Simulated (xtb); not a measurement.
xtb input (GFN1-xTB):

```bash
xtb mol.xyz --gfn 1 --sp --chrg -1 --uhf 0
```
mol.xyz:
```
6

O      1.15064415     0.27323898     0.38198658
C      0.02389777     0.31049500    -0.18794480
H     -0.18242979     1.19605197    -0.85698703
C     -1.03824297    -0.56806862    -0.13806164
H     -0.99655321    -1.47240569     0.46326975
H     -1.94009899    -0.36411639    -0.70613676
```

Output:

```
           -------------------------------------------------
          |                Calculation Setup                |
           -------------------------------------------------

           -------------------------------------------------
          |                 G F N 1 - x T B                 |
           -------------------------------------------------

        Reference                      10.1021/acs.jctc.7b00118
      * Hamiltonian:
        H0-scaling (s, p, d)           1.850000    2.250000    2.000000
        zeta-weighting                 0.000000
      * Dispersion:
        s8                             2.400000
        a1                             0.630000
        a2                             5.000000
        s9                             0.000000
      * Repulsion:
        kExp                           1.500000
        rExp                           1.000000
      * Coulomb:
        alpha                          2.000000
        third order                    atomic
        anisotropic                    false
      * Halogen bond correction:
        rad-scale                      1.300000
        damping                        0.440000

          ...................................................
          :                      SETUP                      :
          :.................................................:
          :  # basis functions                  18          :
          :  # atomic orbitals                  18          :
          :  # shells                           12          :
          :  # electrons                        18          :
          :  # halogen bonds                     0          :
          :  max. iterations                   250          :
          :  Hamiltonian                  GFN1-xTB          :
          :  restarted?                      false          :
          :  GBSA solvation                  false          :
          :  PC potential                    false          :
          :  electronic temp.          300.0000000     K    :
          :  accuracy                    1.0000000          :
          :  -> integral cutoff          0.2500000E+02      :
          :  -> integral neglect         0.1000000E-07      :
          :  -> SCF convergence          0.1000000E-05 Eh   :
          :  -> wf. convergence          0.2000000E-04 e    :
          :  Broyden damping             0.4000000          :
          :  net charge                         -1          :
          :  unpaired electrons                  0          :
          ...................................................

 iter      E             dE          RMSdq      gap      omega  full diag
   1    -10.7641362 -0.107641E+02  0.946E+00    5.78       0.0  T
   2    -10.8275446 -0.634084E-01  0.540E+00    4.92       1.0  T
   3    -10.8278109 -0.266379E-03  0.168E+00    5.01       1.0  T
   4    -10.8278626 -0.516366E-04  0.916E-02    4.98       1.0  T
   5    -10.8278775 -0.149159E-04  0.344E-02    4.99       1.2  T
   6    -10.8278792 -0.171530E-05  0.653E-03    4.98       6.2  T
   7    -10.8278793 -0.401977E-07  0.418E-04    4.98      97.6  T
   8    -10.8278793 -0.271141E-09  0.180E-04    4.98     227.2  T
   9    -10.8278793 -0.364064E-10  0.254E-05    4.98    1610.3  T

   *** convergence criteria satisfied after 9 iterations ***

         #    Occupation            Energy/Eh            Energy/eV
      -------------------------------------------------------------
         1        2.0000           -0.4758527             -12.9486
       ...           ...                  ...                  ...
         3        2.0000           -0.3467085              -9.4344
         4        2.0000           -0.3105107              -8.4494
         5        2.0000           -0.2738654              -7.4523
         6        2.0000           -0.2664719              -7.2511
         7        2.0000           -0.2497714              -6.7966
         8        2.0000           -0.1573875              -4.2827
         9        2.0000           -0.1317543              -3.5852 (HOMO)
        10                          0.0513557               1.3975 (LUMO)
        11                          0.1234930               3.3604
        12                          0.1333520               3.6287
        13                          0.1730801               4.7097
        14                          0.4578320              12.4582
       ...                                ...                  ...
        18                          0.8793305              23.9278
      -------------------------------------------------------------
                  HL-Gap            0.1831100 Eh            4.9827 eV
             Fermi-level           -0.0401993 Eh           -1.0939 eV

 SCC (total)                   0 d,  0 h,  0 min,  0.012 sec
 SCC setup                      ...        0 min,  0.000 sec (  0.595%)
 Dispersion                     ...        0 min,  0.000 sec (  0.341%)
 classical contributions        ...        0 min,  0.000 sec (  0.116%)
 integral evaluation            ...        0 min,  0.009 sec ( 75.990%)
 iterations                     ...        0 min,  0.001 sec ( 10.649%)
 molecular gradient             ...        0 min,  0.001 sec ( 11.061%)
 printout                       ...        0 min,  0.000 sec (  1.096%)

         :::::::::::::::::::::::::::::::::::::::::::::::::::::
         ::                     SUMMARY                     ::
         :::::::::::::::::::::::::::::::::::::::::::::::::::::
         :: total energy             -10.722384501027 Eh    ::
         :: gradient norm              0.015969886104 Eh/a0 ::
         :: HOMO-LUMO gap              4.982675671818 eV    ::
         ::.................................................::
         :: SCC energy               -10.827879251787 Eh    ::
         :: -> electrostatic           0.201526830466 Eh    ::
         :: repulsion energy           0.106562827846 Eh    ::
         :: dispersion energy         -0.001068077086 Eh    ::
         :: halogen bond corr.         0.000000000000 Eh    ::
         :: add. restraining           0.000000000000 Eh    ::
         :: total charge              -1.000000000000 e     ::
         :::::::::::::::::::::::::::::::::::::::::::::::::::::

           -------------------------------------------------
          |                Property Printout                |
           -------------------------------------------------

    * Orbital Energies and Occupations

         #    Occupation            Energy/Eh            Energy/eV
      -------------------------------------------------------------
         1        2.0000           -0.4758527             -12.9486
         2        2.0000           -0.3872179             -10.5367
         3        2.0000           -0.3467085              -9.4344
         4        2.0000           -0.3105107              -8.4494
         5        2.0000           -0.2738654              -7.4523
         6        2.0000           -0.2664719              -7.2511
         7        2.0000           -0.2497714              -6.7966
         8        2.0000           -0.1573875              -4.2827
         9        2.0000           -0.1317543              -3.5852 (HOMO)
        10                          0.0513557               1.3975 (LUMO)
        11                          0.1234930               3.3604
        12                          0.1333520               3.6287
        13                          0.1730801               4.7097
        14                          0.4578320              12.4582
        15                          0.5053053              13.7501
        16                          0.5747596              15.6400
        17                          0.6740147              18.3409
Note: The following floating-point exceptions are signalling: IEEE_DENORMAL
normal termination of xtb
        18                          0.8793305              23.9278
      -------------------------------------------------------------
                  HL-Gap            0.1831100 Eh            4.9827 eV
             Fermi-level           -0.0401993 Eh           -1.0939 eV

  Mulliken/CM5 charges         n(s)   n(p)   n(d)
     1O    -0.73469 -0.78253   1.753  4.981  0.000
     2C     0.30394  0.28559   0.988  2.708  0.000
     3H    -0.10500 -0.04603   1.105  0.000  0.000
     4C    -0.40286 -0.50149   1.012  3.391  0.000
     5H    -0.02042  0.03306   1.020  0.000  0.000
     6H    -0.04098  0.01139   1.041  0.000  0.000

Wiberg/Mayer (AO) data.
largest (>0.10) Wiberg bond orders for each atom

 ---------------------------------------------------------------------------
     #   Z sym  total        # sym  WBO       # sym  WBO       # sym  WBO
 ---------------------------------------------------------------------------
     1   8 O    1.710 --     2 C    1.421     4 C    0.222
     2   6 C    3.955 --     4 C    1.595     1 O    1.421     3 H    0.937
     3   1 H    1.012 --     2 C    0.937
     4   6 C    3.795 --     2 C    1.595     6 H    0.987     5 H    0.983
                             1 O    0.222
     5   1 H    1.010 --     4 C    0.983
     6   1 H    1.013 --     4 C    0.987
 ---------------------------------------------------------------------------

Topologies differ in total number of bonds
Writing topology from bond orders to xtbtopo.mol

 dipole moment from electron density (au)
     X       Y       Z
  -0.8809   0.1140  -0.5001  total (Debye):    2.591

           -------------------------------------------------
          | TOTAL ENERGY              -10.722384501027 Eh   |
          | GRADIENT NORM               0.015969886104 Eh/α |
          | HOMO-LUMO GAP               4.982675671818 eV   |
           -------------------------------------------------

------------------------------------------------------------------------
------------------------------------------------------------------------
 total:
 SCF:
```

It need not be the lowest isomer of its formula. Whether it binds its extra electron was not tested at this geometry.
